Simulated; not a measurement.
# B2+ (doublet): correlated methods under varied settings

Aim: run B2+ (doublet) at one geometry under a spread of methods and options, and see what each costs and gives.

Method: the settings change from run to run; program: unnamed code, Gaussian basis.

11 further runs of the same task are left out: 4 that didn't finish, 7 set aside as unsound or not needed. Runs told in other sessions of the task aren't counted.

## (1) The geometry

The geometry is a PBE0/def2-TZVP stationary point (not a proven minimum) of the parent state, kept for this charge and spin.

2 atoms, charge 1, spin multiplicity 2.

Atoms are counted from 1 here; the program's logs count them from 0.

Bond lengths: B1–B2 1.628 Å.

## (2) NEVPT4(SD)(3,4)/6-31G*

in.yaml

```yaml
crystal:
  periodic: [false, false, false]
  atoms:
    - {symbol: B, position_ang: [0.000000, 0.000000, 0.000000]}
    - {symbol: B, position_ang: [0.000000, 0.000000, 1.628200]}
basis:
  gaussian: {orbitals: "6-31G*"}
total_charge: 1
magnetization: {spin_polarized: false, initial_magnetization: 1}
correlation: {method: fic_nevpt4_sd, electrons: outside_noble_gas, active_space: {window: {electrons: 3, orbitals: 4}, states: [{multiplicity: 2, weights: [0.5, 1, 1, 0.5]}]}}
accuracy: high
```

Command:

```bash
$ dft run in.yaml --threads 1 --pin off --events-out ev --progress --plain --max-ram 2393MiB
```

Standard output:

```text
Functional definition: HF
  name "HF"
  cite "Fock, Z. Phys. 61, 126 (1930) doi:10.1007/BF01340294"
  parent pbe
  exchange = exact_x
  correlation = 0
544 factors; integrals over basis functions are off by at most 3.0e-9 eV
mean field evaluation 1: about -1326.5054 eV, gradient 4.4e0 eV
mean field evaluation 2: about -1326.5084 eV, gradient 4.4e0 eV
mean field evaluation 4: about -1326.6423 eV, gradient 3.7e-1 eV
mean field evaluation 8: about -1326.6435 eV, gradient 1.6e-4 eV
mean field evaluation 16: about -1326.6728 eV, gradient 3.5e-1 eV
mean field evaluation 32: about -1326.9709 eV, gradient 2.2e-8 eV
mean field evaluation 64: about -1326.6435 eV, gradient 1.3e-6 eV
mean field evaluation 96: about -1326.9331 eV, gradient 8.0e-1 eV
mean field evaluation 128: about -1326.6435 eV, gradient 5.9e-4 eV
mean field -1326.97087031 eV, -48.7652800308 hartree, gradient 5.3e-9 eV, S^2 0.750000; 12 other end points of the search recorded, 0 dependent functions left out
mean field evaluation 160: about -1326.9650 eV, gradient 2.4e-8 eV
reference -1326.96498689 eV, -48.7650638191 hartree; 5, 4 occupied and 25, 26 virtual orbitals, 544 factors
state -1328.63761966 eV, -48.8265319396 hartree
state -1328.58050780 eV, -48.8244331173 hartree
state -1327.42452171 eV, -48.7819514121 hartree
state -1326.75144143 eV, -48.7572161681 hartree
state -1328.63761966 eV, -48.8265319396 hartree; corrected -1331.20648576 eV, -48.9209360275 hartree
state -1328.58050780 eV, -48.8244331173 hartree; corrected -1331.16105014 eV, -48.9192662992 hartree
state -1327.42452171 eV, -48.7819514121 hartree; corrected -1330.16783832 eV, -48.8827664382 hartree
state -1326.75144143 eV, -48.7572161681 hartree; corrected -1329.24263132 eV, -48.8487657082 hartree
Total energy: -1330.51781567 eV, -48.8956278684 hartree
```

It took 0.72 s on 1 thread of AMD EPYC 9R45, shared host.

From the report: 12 determinants; active occupations (of the averaged states) 1.45, 0.74, 0.47, 0.34.

## (3) CCSDT on ROHF/cc-pVDZ

in.yaml

```yaml
crystal:
  periodic: [false, false, false]
  atoms:
    - {symbol: B, position_ang: [0.000000, 0.000000, 0.000000]}
    - {symbol: B, position_ang: [0.000000, 0.000000, 1.628200]}
basis:
  gaussian: {orbitals: cc-pVDZ}
total_charge: 1
magnetization: {spin_polarized: false, initial_magnetization: 1}
correlation: {method: ccsdt, electrons: valence, diis_vectors: 4}
scf: {lower_state_search: light}
```

The command is unchanged.

Standard output (excerpt; [...] marks lines left out):

```text
Functional definition: HF
  name "HF"
  cite "Fock, Z. Phys. 61, 126 (1930) doi:10.1007/BF01340294"
  parent pbe
[...]
485 factors; integrals over basis functions are off by at most 2.0e-7 eV
[...]
mean field -1327.07216639 eV, -48.7690025931 hartree, gradient 1.5e-6 eV, S^2 0.750000; 16 other end points of the search recorded, 0 dependent functions left out
[...]
determinant -1327.07216639 eV, -48.7690025931 hartree, with singles and doubles -1330.56487053 eV, -48.8973571025 hartree
determinant -1327.06413788 eV, -48.7687075508 hartree, with singles and doubles -1330.56406717 eV, -48.8973275798 hartree
determinant -1326.77563810 eV, -48.7581053793 hartree, with singles and doubles -1331.13159154 eV, -48.9181837157 hartree
determinant -1325.02273457 eV, -48.6936873627 hartree, with singles and doubles -1328.76868056 eV, -48.8313483389 hartree
determinant -1324.84494465 eV, -48.6871537038 hartree, with singles and doubles -1328.76524725 eV, -48.8312221669 hartree
determinant -1324.44161275 eV, -48.6723315298 hartree, with singles and doubles -1327.83316601 eV, -48.7969688131 hartree
determinant -1326.77563810 eV, -48.7581053793 hartree, with singles and doubles -1331.13007182 eV, -48.9181278670 hartree
unrestricted determinant -1328.71768374 eV, -48.8294742404 hartree, S^2 1.6742
2 core orbitals not correlated: weight in the atoms' cores, before any rotation towards them, 1.000 or more for the frozen orbitals, at most 0.000 for the correlated occupied ones
reference -1326.77563810 eV, -48.7581053793 hartree; 3, 2 occupied and 23, 24 virtual orbitals, 485 factors
second order -3.13220171 eV of doubles, -0.03822949 eV of singles
cycle   1  -4.35443341 eV  change    3.1e-7 eV  update   7.0e-2
[...]
cycle  18  -4.69719329 eV  change   -3.3e-7 eV  update   3.5e-7
WARN: these amplitudes may be one of several solutions (largest doubles amplitude 0.40, level shift 0.73 eV)
Total energy: -1331.47283138 eV, -48.9307240487 hartree
```

It took 1.1 s on 1 thread of AMD EPYC 9R45, shared host.

From the report: correlation -4.6972 eV; T1 0.040; largest double amplitude 0.40. The report flags that the cluster equations may have other roots.

## (4) BCCD on UHF/def2-mTZVP

in.yaml

```yaml
crystal:
  periodic: [false, false, false]
  atoms:
    - {symbol: B, position_ang: [0.000000, 0.000000, 0.000000]}
    - {symbol: B, position_ang: [0.000000, 0.000000, 1.628200]}
basis:
  gaussian: {orbitals: def2-mTZVP}
total_charge: 1
magnetization: {spin_polarized: true, initial_magnetization: 1}
correlation: {method: bccd, electrons: outside_noble_gas}
scf: {lower_state_search: full}
```

The command is unchanged.

Standard output (excerpt; [...] marks lines left out):

```text
Functional definition: HF
  name "HF"
  cite "Fock, Z. Phys. 61, 126 (1930) doi:10.1007/BF01340294"
  parent pbe
[...]
350 factors; integrals over basis functions are off by at most 1.0e-3 eV
[...]
mean field -1328.81724559 eV, -48.8331330707 hartree, gradient 3.1e-6 eV, S^2 1.676044; 28 other end points of the search recorded, 0 dependent functions left out
determinant -1328.81724559 eV, -48.8331330707 hartree, with singles and doubles -1331.17754595 eV, -48.9198725092 hartree
determinant -1328.20802463 eV, -48.8107446136 hartree, with singles and doubles -1330.72345062 eV, -48.9031848134 hartree
determinant -1328.20791836 eV, -48.8107407079 hartree, with singles and doubles -1330.72987825 eV, -48.9034210246 hartree
determinant -1327.78605711 eV, -48.7952375930 hartree, with singles and doubles -1330.32739680 eV, -48.8886301043 hartree
[...]
determinant -1328.20802463 eV, -48.8107446136 hartree, with singles and doubles -1330.81191903 eV, -48.9064359675 hartree
determinant -1328.20791836 eV, -48.8107407079 hartree, with singles and doubles -1330.80795758 eV, -48.9062903870 hartree
determinant -1327.46857685 eV, -48.7835704088 hartree, with singles and doubles -1330.84387098 eV, -48.9076101801 hartree
2 core orbitals not correlated: weight in the atoms' cores, before any rotation towards them, 1.000 or more for the frozen orbitals, at most 0.000 for the correlated occupied ones
reference -1328.81724559 eV, -48.8331330707 hartree; 3, 2 occupied and 33, 34 virtual orbitals, 350 factors
second order -1.57866090 eV of doubles, -0.00000000 eV of singles
cycle   1  -2.46985348 eV  change   -4.7e-2 eV  update   4.1e-2
[...]
cycle  21  -2.42367691 eV  change    1.7e-7 eV  update   1.3e-6
WARN: the results are in doubt because among natural orbitals full CI differs from the method by -0.223 eV
Total energy: -1331.24092250 eV, -48.9222015545 hartree
In doubt: among natural orbitals full CI differs from the method by -0.223 eV
```

It took 1.7 s on 1 thread of AMD EPYC 9R45, shared host.

From the report: ⟨S²⟩ of the determinant 1.676 (pure doublet: 0.75); correlation -2.4237 eV; largest double amplitude 0.24. Mind the lines of doubt at the end of the log.

## (5) CASCI(5,7)/STO-3G

in.yaml

```yaml
crystal:
  periodic: [false, false, false]
  atoms:
    - {symbol: B, position_ang: [0.000000, 0.000000, 0.000000]}
    - {symbol: B, position_ang: [0.000000, 0.000000, 1.628200]}
basis:
  gaussian: {orbitals: STO-3G, point_charges: [{charge: -1.00, position_ang: [3.254, -0.427, -0.461]}]}
total_charge: 1
magnetization: {spin_polarized: false, initial_magnetization: 1}
correlation: {active_space: {window: {electrons: 5, orbitals: 7}, fixed_orbitals: true, states: [{multiplicity: 2, weights: [1, 1, 1]}, {multiplicity: 4, weights: [1]}], root: 1}}
accuracy: high
```

Same command.

Standard output (excerpt; [...] marks lines left out):

```text
Functional definition: HF
  name "HF"
  cite "Fock, Z. Phys. 61, 126 (1930) doi:10.1007/BF01340294"
  parent pbe
[...]
149 factors; integrals over basis functions are off by at most 2.5e-8 eV
[...]
mean field -1314.57079129 eV, -48.3095855317 hartree, gradient 9.3e-8 eV, S^2 0.750000; 11 other end points of the search recorded, 0 dependent functions left out
reference -1314.57079129 eV, -48.3095855317 hartree; 5, 4 occupied and 5, 6 virtual orbitals, 149 factors
state -1317.61760595 eV, -48.4215539055 hartree
state -1317.46860413 eV, -48.4160781895 hartree
state -1316.63614228 eV, -48.3854857807 hartree
state -1317.10944032 eV, -48.4028791629 hartree
Total energy: -1317.46860413 eV, -48.4160781895 hartree
```

Run time: 0.09 s. Hardware: 1 thread of AMD EPYC 9R45, shared host.

From the report: 735 determinants; active occupations (of the averaged states) 1.94, 1.48, 0.66, 0.54, 0.30, 0.04, 0.04.

## (6) BCCD(T)/6-31++G**

in.yaml

```yaml
crystal:
  periodic: [false, false, false]
  atoms:
    - {symbol: B, position_ang: [0.000000, 0.000000, 0.000000]}
    - {symbol: B, position_ang: [0.000000, 0.000000, 1.628200]}
basis:
  gaussian: {orbitals: "6-31++G**"}
total_charge: 1
magnetization: {spin_polarized: false, initial_magnetization: 1}
hamiltonian: {xc: {name: B3LYP}}
correlation: {method: bccd_t, electrons: all}
```

Same command.

Standard output (excerpt; [...] marks lines left out):

```text
Functional definition: B3LYP
  name "B3LYP"
  cite "Stephens, Devlin, Chabalowski & Frisch, J. Phys. Chem. 98, 11623 (1994) doi:10.1021/j100096a001"
  cite "Becke, Phys. Rev. A 38, 3098 (1988) doi:10.1103/PhysRevA.38.3098"
  cite "Lee, Yang & Parr, Phys. Rev. B 37, 785 (1988) doi:10.1103/PhysRevB.37.785"
  cite "Vosko, Wilk & Nusair, Can. J. Phys. 58, 1200 (1980) doi:10.1139/p80-159"
[...]
330 factors; integrals over basis functions are off by at most 8.3e-4 eV
[...]
mean field -1334.96430613 eV, -49.0590333789 hartree, gradient 5.1e-6 eV, S^2 0.750000; 2 other end points of the search recorded, 0 dependent functions left out
[...]
unrestricted determinant -1328.63184424 eV, -48.8263196969 hartree, S^2 1.6744
reference -1326.38961222 eV, -48.7439191898 hartree; 5, 4 occupied and 33, 34 virtual orbitals, 330 factors
second order -3.90357043 eV of doubles, -0.24454397 eV of singles
cycle   1  -4.30966740 eV  change   -5.7e-1 eV  update   1.0e-1
[...]
cycle  12  -4.88223407 eV  change    1.0e-8 eV  update   4.5e-6
perturbative correction -0.35090512 eV, -0.0128955255 hartree
WARN: these amplitudes may be one of several solutions (largest doubles amplitude 0.36, level shift 1.99 eV)
Total energy: -1331.62275141 eV, -48.9362335080 hartree
```

It took 0.75 s on 1 thread of AMD EPYC 9R45, shared host.

From the report: correlation -5.2331 eV; largest double amplitude 0.36. The report flags that the cluster equations may have other roots.

## (7) CCSD(T) on ROHF/pcseg-2

in.yaml

```yaml
crystal:
  periodic: [false, false, false]
  atoms:
    - {symbol: B, position_ang: [0.000000, 0.000000, 0.000000]}
    - {symbol: B, position_ang: [0.000000, 0.000000, 1.628200]}
basis:
  gaussian: {orbitals: pcseg-2}
total_charge: 1
magnetization: {spin_polarized: false, initial_magnetization: 1}
correlation: {method: ccsd_t, electrons: outside_noble_gas}
```

Launched as before.

Standard output (excerpt; [...] marks lines left out):

```text
Functional definition: HF
  name "HF"
  cite "Fock, Z. Phys. 61, 126 (1930) doi:10.1007/BF01340294"
  parent pbe
[...]
367 factors; integrals over basis functions are off by at most 6.7e-4 eV
[...]
mean field -1327.10441318 eV, -48.7701876406 hartree, gradient 2.0e-6 eV, S^2 0.750000; 20 other end points of the search recorded, 0 dependent functions left out
[...]
determinant -1327.10441318 eV, -48.7701876406 hartree, with singles and doubles -1331.01831159 eV, -48.9140207543 hartree
determinant -1327.10212589 eV, -48.7701035843 hartree, with singles and doubles -1330.98134074 eV, -48.9126621007 hartree
determinant -1327.08848760 eV, -48.7696023864 hartree, with singles and doubles -1330.97691434 eV, -48.9124994335 hartree
determinant -1326.80595993 eV, -48.7592196860 hartree, with singles and doubles -1331.42434167 eV, -48.9289420847 hartree
[...]
determinant -1327.10212589 eV, -48.7701035843 hartree, with singles and doubles -1330.87698526 eV, -48.9088271075 hartree
determinant -1327.08848760 eV, -48.7696023864 hartree, with singles and doubles -1330.88270600 eV, -48.9090373408 hartree
determinant -1326.80595993 eV, -48.7592196860 hartree, with singles and doubles -1331.42219031 eV, -48.9288630237 hartree
unrestricted determinant -1328.79319388 eV, -48.8322491868 hartree, S^2 1.6782
2 core orbitals not correlated: weight in the atoms' cores, before any rotation towards them, 1.000 or more for the frozen orbitals, at most 0.000 for the correlated occupied ones
reference -1326.80595993 eV, -48.7592196860 hartree; 3, 2 occupied and 55, 56 virtual orbitals, 367 factors
second order -3.49125814 eV of doubles, -0.04291420 eV of singles
cycle   1  -4.61622890 eV  change    1.5e-6 eV  update   2.7e-6
perturbative correction -0.35191667 eV, -0.0129326989 hartree
WARN: these amplitudes may be one of several solutions (largest doubles amplitude 0.36, level shift 0.56 eV)
Total energy: -1331.77410549 eV, -48.9417956680 hartree
```

It took 4.2 s on 1 thread of AMD EPYC 9R45, shared host.

From the report: correlation -4.9681 eV; T1 0.044; largest double amplitude 0.36. The report flags that the cluster equations may have other roots.

## (8) The runs in one table

 † marks a result that the program doubts.

| level | correlated | functions | energy (eV) | time |
| --- | --- | --- | --- | --- |
| NEVPT4(SD)(3,4)/6-31G* (mean of several states) | outside noble gas | 30 | -1330.5178 | 0.72 s |
| CCSDT on ROHF/cc-pVDZ † | valence | 28 | -1331.4728 | 1.1 s |
| BCCD on UHF/def2-mTZVP † | outside noble gas | 38 | -1331.2409 | 1.7 s |
| CASCI(5,7)/STO-3G (excited root 1 of an average, beside a point charge) |  | 10 | -1317.4686 | 0.09 s |
| BCCD(T)/6-31++G** (on B3LYP orbitals) † | all | 38 | -1331.6228 | 0.75 s |
| CCSD(T) on ROHF/pcseg-2 † | outside noble gas | 60 | -1331.7741 | 4.2 s |

## (9) What came out

```
quantity                                                                            value
    runs                                                                                6
quickest  CASCI(5,7)/STO-3G (excited root 1 of an average, beside a point charge), 0.09 s
 slowest                                                 CCSD(T) on ROHF/pcseg-2 †, 4.2 s
```

What this shows: Total energies in different bases, with other cores or another treatment of relativity can't be set against each other. CCSD(T) on ROHF/pcseg-2 † took 47 times as long as CASCI(5,7)/STO-3G (excited root 1 of an average, beside a point charge); the jobs differ in more than the method.
